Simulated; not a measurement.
**AlB₂ (quartet): PBE, BLYP, r2SCAN, B97M-V, PBE0 over vertical spin and charge gaps, def2-QZVPP**

Aim: run AlB₂ (quartet) with these functionals over vertical spin and charge gaps, and hold them against the top wave-function level at the same points.

Method: def2-QZVPP, all electrons in the functionals; program: unnamed code, Gaussian basis.

The runs, in order: PBE, BLYP, r2SCAN, B97M-V, PBE0, at charge 0, quartet; charge 0, doublet; charge 0, sextet; charge 1, triplet; charge 1, quintet.

3 further runs of the same task are left out: 1 that didn't finish, 2 set aside as unsound or not needed.

### Step 1. The geometry

The geometry is a PBE0/def2-TZVP stationary point (not a proven minimum).

3 atoms, charge 0, spin multiplicity 4.

Atoms are counted from 1 here; the program's logs count them from 0.

Bond lengths: B1–Al2 1.991 Å, Al2–B3 2.196 Å. Angles: B1–Al2–B3 167.6°.

Coordinates:

```
atom   x (Å)    y (Å)    z (Å)
  B1  0.0000  -0.0813  -2.0468
 Al2  0.0000   0.1498  -0.0693
  B3  0.0000  -0.0686   2.1162
```

No dispersion term is added; B97M-V holds VV10 nonlocal correlation.

The geometry shown and the zero of energy belong to the point charge 0, quartet. The yardstick, UCCSD(T), and other wave-function levels (R restricted, U unrestricted, valence and pair active spaces) come from earlier runs.

### Step 2. PBE, charge 0, quartet

The input, in.yaml:

```yaml
crystal:
  periodic: [false, false, false]
  atoms:
    - {symbol: B, position_ang: [0.000000, -0.081258, -2.046822]}
    - {symbol: Al, position_ang: [0.000000, 0.149822, -0.069340]}
    - {symbol: B, position_ang: [0.000000, -0.068564, 2.116162]}
basis:
  gaussian: {orbitals: "def2-QZVPP.json"}
magnetization: {spin_polarized: true, initial_magnetization: 3}
hamiltonian: {xc: {name: PBE}}
output: {orbitals: {seedname: orbitals}}
```

Command:

```
dft run in.yaml --threads 1 --pin off --events-out ev --progress --plain --max-ram 2393MiB
```

The program printed:

```text
Functional definition: PBE
  name "PBE"
  cite "Perdew, Burke & Ernzerhof, Phys. Rev. Lett. 77, 3865 (1996) doi:10.1103/PhysRevLett.77.3865"
  parent pbe
  parameter kappa = 0.804
  parameter beta = 0.06672455060314922
  exchange = pbe_x(kappa = kappa, mu = beta*pi^2/3)
  correlation = pbe_c(beta = beta)
732 factors; their error is unknown
mean field evaluation 1: about -7930.1177 eV, gradient 2.4e1 eV
mean field evaluation 2: about -7858.6399 eV, gradient 7.1e1 eV
mean field evaluation 4: about -7931.8720 eV, gradient 1.8e1 eV
mean field evaluation 8: about -7935.1658 eV, gradient 2.0e-1 eV
mean field evaluation 16: about -7935.1635 eV, gradient 6.9e-2 eV
mean field evaluation 32: about -7933.5653 eV, gradient 7.2e0 eV
mean field evaluation 64: about -7933.7299 eV, gradient 6.4e0 eV
mean field evaluation 96: about -7934.5733 eV, gradient 5.7e-1 eV
mean field evaluation 128: about -7935.1624 eV, gradient 8.2e-2 eV
mean field evaluation 160: about -7934.5968 eV, gradient 1.7e0 eV
mean field -7935.16694448 eV, -291.6120065602 hartree, gradient 9.6e-6 eV, S^2 3.815293; 9 other end points of the search recorded, 0 dependent functions left out
reference -7935.16698943 eV, -291.6120082123 hartree; 13, 10 occupied and 171, 174 virtual orbitals, 732 factors
Total energy: -7935.16698943 eV, -291.6120082123 hartree
```

Run time: 47 s. Hardware: 1 thread of Arm Neoverse V2, shared host; peak memory 0.44 GiB.

From the report: ⟨S²⟩ of the determinant 3.815 (pure quartet: 3.75).

### Step 3. PBE, charge 0, doublet

Changes to in.yaml since step 2:

```diff
@@ -8,3 +8,3 @@
   gaussian: {orbitals: "def2-QZVPP.json"}
-magnetization: {spin_polarized: true, initial_magnetization: 3}
+magnetization: {spin_polarized: true, initial_magnetization: 1}
 hamiltonian: {xc: {name: PBE}}
```

The command is unchanged.

The program printed (excerpt; [...] marks lines left out):

```text
Functional definition: PBE
  name "PBE"
  cite "Perdew, Burke & Ernzerhof, Phys. Rev. Lett. 77, 3865 (1996) doi:10.1103/PhysRevLett.77.3865"
  parent pbe
[...]
732 factors; their error is unknown
[...]
mean field -7935.05517051 eV, -291.6078989428 hartree, gradient 7.3e-6 eV, S^2 1.922262; 15 other end points of the search recorded, 0 dependent functions left out
reference -7935.05521290 eV, -291.6079005006 hartree; 12, 11 occupied and 172, 173 virtual orbitals, 732 factors
Total energy: -7935.05521290 eV, -291.6079005006 hartree
```

Wall time 93 s (1 thread of Arm Neoverse V2, shared host); peak memory 0.46 GiB.

From the report: ⟨S²⟩ of the determinant 1.922 (pure doublet: 0.75). The determinant is far from a pure spin state, so its energy mixes those of several spin states (harmless only where they are near-degenerate, as at dissociation).

From charge 0, quartet: +10.8 kJ/mol.

### Step 4. PBE, charge 0, sextet

Changes to in.yaml since step 3:

```diff
@@ -8,3 +8,3 @@
   gaussian: {orbitals: "def2-QZVPP.json"}
-magnetization: {spin_polarized: true, initial_magnetization: 1}
+magnetization: {spin_polarized: true, initial_magnetization: 5}
 hamiltonian: {xc: {name: PBE}}
```

The command is unchanged.

The program printed:

```text
Functional definition: PBE
  name "PBE"
  cite "Perdew, Burke & Ernzerhof, Phys. Rev. Lett. 77, 3865 (1996) doi:10.1103/PhysRevLett.77.3865"
  parent pbe
  parameter kappa = 0.804
  parameter beta = 0.06672455060314922
  exchange = pbe_x(kappa = kappa, mu = beta*pi^2/3)
  correlation = pbe_c(beta = beta)
732 factors; their error is unknown
mean field evaluation 1: about -7931.6364 eV, gradient 1.8e1 eV
mean field evaluation 2: about -7916.3592 eV, gradient 3.8e1 eV
mean field evaluation 4: about -7933.9454 eV, gradient 7.6e0 eV
mean field evaluation 8: about -7934.5833 eV, gradient 1.4e-1 eV
mean field evaluation 16: about -7934.5787 eV, gradient 1.6e-4 eV
mean field evaluation 32: about -7933.2346 eV, gradient 4.4e0 eV
mean field evaluation 64: about -7934.4800 eV, gradient 2.4e0 eV
mean field evaluation 96: about -7934.0187 eV, gradient 2.8e0 eV
mean field -7934.57872700 eV, -291.5903899668 hartree, gradient 6.3e-7 eV, S^2 8.753601; 7 other end points of the search recorded, 0 dependent functions left out
reference -7934.57877594 eV, -291.5903917651 hartree; 14, 9 occupied and 170, 175 virtual orbitals, 732 factors
Total energy: -7934.57877594 eV, -291.5903917651 hartree
```

Wall time 32 s (1 thread of Arm Neoverse V2, shared host); peak memory 0.41 GiB.

From the report: ⟨S²⟩ of the determinant 8.754 (pure sextet: 8.75).

From charge 0, quartet: +56.8 kJ/mol.

### Step 5. PBE, charge 1, triplet

Changes to in.yaml since step 4:

```diff
@@ -8,3 +8,4 @@
   gaussian: {orbitals: "def2-QZVPP.json"}
-magnetization: {spin_polarized: true, initial_magnetization: 5}
+total_charge: 1
+magnetization: {spin_polarized: true, initial_magnetization: 2}
 hamiltonian: {xc: {name: PBE}}
```

Launched as before.

The program printed (excerpt; [...] marks lines left out):

```text
Functional definition: PBE
  name "PBE"
  cite "Perdew, Burke & Ernzerhof, Phys. Rev. Lett. 77, 3865 (1996) doi:10.1103/PhysRevLett.77.3865"
  parent pbe
[...]
732 factors; their error is unknown
[...]
mean field -7927.36009330 eV, -291.3251100713 hartree, gradient 4.9e-6 eV, S^2 2.604631; 18 other end points of the search recorded, 0 dependent functions left out
reference -7927.36014616 eV, -291.3251120136 hartree; 12, 10 occupied and 172, 174 virtual orbitals, 732 factors
Total energy: -7927.36014616 eV, -291.3251120136 hartree
```

Run time: 71 s. Hardware: 1 thread of Arm Neoverse V2, shared host; peak memory 0.44 GiB.

From the report: ⟨S²⟩ of the determinant 2.605 (pure triplet: 2.00). The determinant is far from a pure spin state, so its energy mixes those of several spin states (harmless only where they are near-degenerate, as at dissociation).

From charge 0, quartet: +753.2 kJ/mol.

### Step 6. PBE, charge 1, quintet

Changes to in.yaml since step 5:

```diff
@@ -9,3 +9,3 @@
 total_charge: 1
-magnetization: {spin_polarized: true, initial_magnetization: 2}
+magnetization: {spin_polarized: true, initial_magnetization: 4}
 hamiltonian: {xc: {name: PBE}}
```

Launched as before.

The program printed:

```text
Functional definition: PBE
  name "PBE"
  cite "Perdew, Burke & Ernzerhof, Phys. Rev. Lett. 77, 3865 (1996) doi:10.1103/PhysRevLett.77.3865"
  parent pbe
  parameter kappa = 0.804
  parameter beta = 0.06672455060314922
  exchange = pbe_x(kappa = kappa, mu = beta*pi^2/3)
  correlation = pbe_c(beta = beta)
732 factors; their error is unknown
mean field evaluation 1: about -7920.9379 eV, gradient 2.6e1 eV
mean field evaluation 2: about -7858.7942 eV, gradient 6.6e1 eV
mean field evaluation 4: about -7926.6492 eV, gradient 8.0e0 eV
mean field evaluation 8: about -7927.2455 eV, gradient 1.8e-1 eV
mean field evaluation 16: about -7927.2402 eV, gradient 1.7e-4 eV
mean field evaluation 32: about -7927.2371 eV, gradient 3.2e-1 eV
mean field evaluation 64: about -7926.5036 eV, gradient 8.2e-1 eV
mean field evaluation 96: about -7927.0763 eV, gradient 1.6e0 eV
mean field -7927.24023757 eV, -291.3207054544 hartree, gradient 1.9e-5 eV, S^2 6.003250; 10 other end points of the search recorded, 0 dependent functions left out
reference -7927.24029354 eV, -291.3207075110 hartree; 13, 9 occupied and 171, 175 virtual orbitals, 732 factors
Total energy: -7927.24029354 eV, -291.3207075110 hartree
```

Wall time 30 s (1 thread of Arm Neoverse V2, shared host); peak memory 0.42 GiB.

From the report: ⟨S²⟩ of the determinant 6.003 (pure quintet: 6.00).

From charge 0, quartet: +764.8 kJ/mol.

### Step 7. BLYP, charge 0, quartet

Changes to in.yaml since step 6:

```diff
@@ -8,5 +8,3 @@
   gaussian: {orbitals: "def2-QZVPP.json"}
-total_charge: 1
-magnetization: {spin_polarized: true, initial_magnetization: 4}
-hamiltonian: {xc: {name: PBE}}
-output: {orbitals: {seedname: orbitals}}
+magnetization: {spin_polarized: true, initial_magnetization: 3}
+hamiltonian: {xc: {name: BLYP}}
```

The command is unchanged.

The program printed (excerpt; [...] marks lines left out):

```text
Functional definition: BLYP
  name "BLYP"
  cite "Becke, Phys. Rev. A 38, 3098 (1988) doi:10.1103/PhysRevA.38.3098"
  cite "Lee, Yang & Parr, Phys. Rev. B 37, 785 (1988) doi:10.1103/PhysRevB.37.785"
[...]
732 factors; their error is unknown
[...]
mean field -7940.83510711 eV, -291.8203076948 hartree, gradient 7.6e-6 eV, S^2 3.756070; 7 other end points of the search recorded, 0 dependent functions left out
reference -7940.83538264 eV, -291.8203178203 hartree; 13, 10 occupied and 171, 174 virtual orbitals, 732 factors
Total energy: -7940.83538264 eV, -291.8203178203 hartree
```

Wall time 42 s (1 thread of Arm Neoverse V2, shared host); peak memory 0.44 GiB.

From the report: ⟨S²⟩ of the determinant 3.756 (pure quartet: 3.75).

### Step 8. BLYP, charge 0, doublet

Changes to in.yaml since step 7:

```diff
@@ -8,3 +8,3 @@
   gaussian: {orbitals: "def2-QZVPP.json"}
-magnetization: {spin_polarized: true, initial_magnetization: 3}
+magnetization: {spin_polarized: true, initial_magnetization: 1}
 hamiltonian: {xc: {name: BLYP}}
```

Same command.

The program printed (excerpt; [...] marks lines left out):

```text
Functional definition: BLYP
  name "BLYP"
  cite "Becke, Phys. Rev. A 38, 3098 (1988) doi:10.1103/PhysRevA.38.3098"
  cite "Lee, Yang & Parr, Phys. Rev. B 37, 785 (1988) doi:10.1103/PhysRevB.37.785"
[...]
732 factors; their error is unknown
[...]
mean field -7940.75133173 eV, -291.8172290066 hartree, gradient 5.9e-6 eV, S^2 1.881976; 15 other end points of the search recorded, 0 dependent functions left out
reference -7940.75160361 eV, -291.8172389980 hartree; 12, 11 occupied and 172, 173 virtual orbitals, 732 factors
Total energy: -7940.75160361 eV, -291.8172389980 hartree
```

Run time: 2.3 min. Hardware: 1 thread of Arm Neoverse V2, shared host; peak memory 0.45 GiB.

From the report: ⟨S²⟩ of the determinant 1.882 (pure doublet: 0.75). The determinant is far from a pure spin state, so its energy mixes those of several spin states (harmless only where they are near-degenerate, as at dissociation).

From charge 0, quartet: +8.1 kJ/mol.

### Step 9. BLYP, charge 0, sextet

Changes to in.yaml since step 8:

```diff
@@ -8,3 +8,3 @@
   gaussian: {orbitals: "def2-QZVPP.json"}
-magnetization: {spin_polarized: true, initial_magnetization: 1}
+magnetization: {spin_polarized: true, initial_magnetization: 5}
 hamiltonian: {xc: {name: BLYP}}
```

Same command.

The program printed (excerpt; [...] marks lines left out):

```text
Functional definition: BLYP
  name "BLYP"
  cite "Becke, Phys. Rev. A 38, 3098 (1988) doi:10.1103/PhysRevA.38.3098"
  cite "Lee, Yang & Parr, Phys. Rev. B 37, 785 (1988) doi:10.1103/PhysRevB.37.785"
[...]
732 factors; their error is unknown
[...]
mean field -7939.93054558 eV, -291.7870656719 hartree, gradient 6.8e-6 eV, S^2 8.752977; 7 other end points of the search recorded, 0 dependent functions left out
reference -7939.93082849 eV, -291.7870760684 hartree; 14, 9 occupied and 170, 175 virtual orbitals, 732 factors
Total energy: -7939.93082849 eV, -291.7870760684 hartree
```

Wall time 33 s (1 thread of Arm Neoverse V2, shared host); peak memory 0.41 GiB.

From the report: ⟨S²⟩ of the determinant 8.753 (pure sextet: 8.75).

From charge 0, quartet: +87.3 kJ/mol.

### Step 10. BLYP, charge 1, triplet

Changes to in.yaml since step 9:

```diff
@@ -8,3 +8,4 @@
   gaussian: {orbitals: "def2-QZVPP.json"}
-magnetization: {spin_polarized: true, initial_magnetization: 5}
+total_charge: 1
+magnetization: {spin_polarized: true, initial_magnetization: 2}
 hamiltonian: {xc: {name: BLYP}}
```

Same command.

The program printed (excerpt; [...] marks lines left out):

```text
Functional definition: BLYP
  name "BLYP"
  cite "Becke, Phys. Rev. A 38, 3098 (1988) doi:10.1103/PhysRevA.38.3098"
  cite "Lee, Yang & Parr, Phys. Rev. B 37, 785 (1988) doi:10.1103/PhysRevB.37.785"
[...]
732 factors; their error is unknown
[...]
mean field -7933.16188834 eV, -291.5383221063 hartree, gradient 6.8e-6 eV, S^2 2.377761; 5 other end points of the search recorded, 0 dependent functions left out
reference -7933.16220334 eV, -291.5383336824 hartree; 12, 10 occupied and 172, 174 virtual orbitals, 732 factors
Total energy: -7933.16220334 eV, -291.5383336824 hartree
```

Run time: 95 s. Hardware: 1 thread of Arm Neoverse V2, shared host; peak memory 0.42 GiB.

From the report: ⟨S²⟩ of the determinant 2.378 (pure triplet: 2.00).

From charge 0, quartet: +740.3 kJ/mol.

### Step 11. BLYP, charge 1, quintet

Changes to in.yaml since step 10:

```diff
@@ -9,3 +9,3 @@
 total_charge: 1
-magnetization: {spin_polarized: true, initial_magnetization: 2}
+magnetization: {spin_polarized: true, initial_magnetization: 4}
 hamiltonian: {xc: {name: BLYP}}
```

Launched as before.

The program printed (excerpt; [...] marks lines left out):

```text
Functional definition: BLYP
  name "BLYP"
  cite "Becke, Phys. Rev. A 38, 3098 (1988) doi:10.1103/PhysRevA.38.3098"
  cite "Lee, Yang & Parr, Phys. Rev. B 37, 785 (1988) doi:10.1103/PhysRevB.37.785"
[...]
732 factors; their error is unknown
[...]
mean field -7932.89581254 eV, -291.5285440008 hartree, gradient 1.1e-5 eV, S^2 6.002322; 10 other end points of the search recorded, 0 dependent functions left out
reference -7932.89612806 eV, -291.5285555960 hartree; 13, 9 occupied and 171, 175 virtual orbitals, 732 factors
Total energy: -7932.89612806 eV, -291.5285555960 hartree
```

Wall time 36 s (1 thread of Arm Neoverse V2, shared host); peak memory 0.42 GiB.

From the report: ⟨S²⟩ of the determinant 6.002 (pure quintet: 6.00).

From charge 0, quartet: +766.0 kJ/mol.

### Step 12. r2SCAN, charge 0, quartet

Changes to in.yaml since step 11:

```diff
@@ -8,4 +8,3 @@
   gaussian: {orbitals: "def2-QZVPP.json"}
-total_charge: 1
-magnetization: {spin_polarized: true, initial_magnetization: 4}
-hamiltonian: {xc: {name: BLYP}}
+magnetization: {spin_polarized: true, initial_magnetization: 3}
+hamiltonian: {xc: {name: r2SCAN}}
```

The command is unchanged.

The program printed (excerpt; [...] marks lines left out):

```text
Functional definition: r2SCAN
  name "r2SCAN"
  cite "Furness, Kaplan, Ning, Perdew & Sun, J. Phys. Chem. Lett. 11, 8208 (2020) doi:10.1021/acs.jpclett.0c02405"
  cite "Furness, Kaplan, Ning, Perdew & Sun, J. Phys. Chem. Lett. 11, 9248 (2020) doi:10.1021/acs.jpclett.0c03077"
  parent r2scan
[...]
732 factors; their error is unknown
[...]
mean field -7939.36428415 eV, -291.7662559481 hartree, gradient 4.6e-6 eV, S^2 4.262005; 6 other end points of the search recorded, 0 dependent functions left out
reference -7939.36430752 eV, -291.7662568069 hartree; 13, 10 occupied and 171, 174 virtual orbitals, 732 factors
Total energy: -7939.36430752 eV, -291.7662568069 hartree
```

Run time: 3.9 min. Hardware: 1 thread of Arm Neoverse V2, shared host; peak memory 0.49 GiB.

From the report: ⟨S²⟩ of the determinant 4.262 (pure quartet: 3.75). The determinant is far from a pure spin state, so its energy mixes those of several spin states (harmless only where they are near-degenerate, as at dissociation).

### Step 13. r2SCAN, charge 0, doublet

Changes to in.yaml since step 12:

```diff
@@ -8,3 +8,3 @@
   gaussian: {orbitals: "def2-QZVPP.json"}
-magnetization: {spin_polarized: true, initial_magnetization: 3}
+magnetization: {spin_polarized: true, initial_magnetization: 1}
 hamiltonian: {xc: {name: r2SCAN}}
```

Launched as before.

The program printed (excerpt; [...] marks lines left out):

```text
Functional definition: r2SCAN
  name "r2SCAN"
  cite "Furness, Kaplan, Ning, Perdew & Sun, J. Phys. Chem. Lett. 11, 8208 (2020) doi:10.1021/acs.jpclett.0c02405"
  cite "Furness, Kaplan, Ning, Perdew & Sun, J. Phys. Chem. Lett. 11, 9248 (2020) doi:10.1021/acs.jpclett.0c03077"
  parent r2scan
[...]
732 factors; their error is unknown
[...]
mean field -7939.37989727 eV, -291.7668297198 hartree, gradient 3.8e-6 eV, S^2 2.410209; 19 other end points of the search recorded, 0 dependent functions left out
reference -7939.37992105 eV, -291.7668305935 hartree; 12, 11 occupied and 172, 173 virtual orbitals, 732 factors
Total energy: -7939.37992105 eV, -291.7668305935 hartree
```

Run time: 11 min. Hardware: 1 thread of Arm Neoverse V2, shared host; peak memory 0.5 GiB.

From the report: ⟨S²⟩ of the determinant 2.410 (pure doublet: 0.75). The determinant is far from a pure spin state, so its energy mixes those of several spin states (harmless only where they are near-degenerate, as at dissociation).

From charge 0, quartet: -1.5 kJ/mol.

### Step 14. r2SCAN, charge 0, sextet

Changes to in.yaml since step 13:

```diff
@@ -8,3 +8,3 @@
   gaussian: {orbitals: "def2-QZVPP.json"}
-magnetization: {spin_polarized: true, initial_magnetization: 1}
+magnetization: {spin_polarized: true, initial_magnetization: 5}
 hamiltonian: {xc: {name: r2SCAN}}
```

Launched as before.

The program printed (excerpt; [...] marks lines left out):

```text
Functional definition: r2SCAN
  name "r2SCAN"
  cite "Furness, Kaplan, Ning, Perdew & Sun, J. Phys. Chem. Lett. 11, 8208 (2020) doi:10.1021/acs.jpclett.0c02405"
  cite "Furness, Kaplan, Ning, Perdew & Sun, J. Phys. Chem. Lett. 11, 9248 (2020) doi:10.1021/acs.jpclett.0c03077"
  parent r2scan
[...]
732 factors; their error is unknown
[...]
mean field -7939.08644550 eV, -291.7560455660 hartree, gradient 1.9e-6 eV, S^2 8.758368; 7 other end points of the search recorded, 0 dependent functions left out
reference -7939.08646871 eV, -291.7560464191 hartree; 14, 9 occupied and 170, 175 virtual orbitals, 732 factors
Total energy: -7939.08646871 eV, -291.7560464191 hartree
```

Wall time 71 s (1 thread of Arm Neoverse V2, shared host); peak memory 0.47 GiB.

From the report: ⟨S²⟩ of the determinant 8.758 (pure sextet: 8.75).

From charge 0, quartet: +26.8 kJ/mol.

### Step 15. r2SCAN, charge 1, triplet

Changes to in.yaml since step 14:

```diff
@@ -8,3 +8,4 @@
   gaussian: {orbitals: "def2-QZVPP.json"}
-magnetization: {spin_polarized: true, initial_magnetization: 5}
+total_charge: 1
+magnetization: {spin_polarized: true, initial_magnetization: 2}
 hamiltonian: {xc: {name: r2SCAN}}
```

Launched as before.

The program printed (excerpt; [...] marks lines left out):

```text
Functional definition: r2SCAN
  name "r2SCAN"
  cite "Furness, Kaplan, Ning, Perdew & Sun, J. Phys. Chem. Lett. 11, 8208 (2020) doi:10.1021/acs.jpclett.0c02405"
  cite "Furness, Kaplan, Ning, Perdew & Sun, J. Phys. Chem. Lett. 11, 9248 (2020) doi:10.1021/acs.jpclett.0c03077"
  parent r2scan
[...]
732 factors; their error is unknown
[...]
mean field -7931.57109269 eV, -291.4798614444 hartree, gradient 2.2e-6 eV, S^2 2.780011; 15 other end points of the search recorded, 0 dependent functions left out
reference -7931.57111256 eV, -291.4798621746 hartree; 12, 10 occupied and 172, 174 virtual orbitals, 732 factors
Total energy: -7931.57111256 eV, -291.4798621746 hartree
```

Run time: 5.5 min. Hardware: 1 thread of Arm Neoverse V2, shared host; peak memory 0.49 GiB.

From the report: ⟨S²⟩ of the determinant 2.780 (pure triplet: 2.00). The determinant is far from a pure spin state, so its energy mixes those of several spin states (harmless only where they are near-degenerate, as at dissociation).

From charge 0, quartet: +751.9 kJ/mol.

### Step 16. r2SCAN, charge 1, quintet

Changes to in.yaml since step 15:

```diff
@@ -9,3 +9,3 @@
 total_charge: 1
-magnetization: {spin_polarized: true, initial_magnetization: 2}
+magnetization: {spin_polarized: true, initial_magnetization: 4}
 hamiltonian: {xc: {name: r2SCAN}}
```

The command is unchanged.

The program printed (excerpt; [...] marks lines left out):

```text
Functional definition: r2SCAN
  name "r2SCAN"
  cite "Furness, Kaplan, Ning, Perdew & Sun, J. Phys. Chem. Lett. 11, 8208 (2020) doi:10.1021/acs.jpclett.0c02405"
  cite "Furness, Kaplan, Ning, Perdew & Sun, J. Phys. Chem. Lett. 11, 9248 (2020) doi:10.1021/acs.jpclett.0c03077"
  parent r2scan
[...]
732 factors; their error is unknown
[...]
mean field -7931.57351752 eV, -291.4799505551 hartree, gradient 9.3e-6 eV, S^2 6.009233; 11 other end points of the search recorded, 0 dependent functions left out
reference -7931.57353807 eV, -291.4799513106 hartree; 13, 9 occupied and 171, 175 virtual orbitals, 732 factors
Total energy: -7931.57353807 eV, -291.4799513106 hartree
```

Wall time 2.2 min (1 thread of Arm Neoverse V2, shared host); peak memory 0.48 GiB.

From the report: ⟨S²⟩ of the determinant 6.009 (pure quintet: 6.00).

From charge 0, quartet: +751.7 kJ/mol.

(Continued in part 2 of 2.)
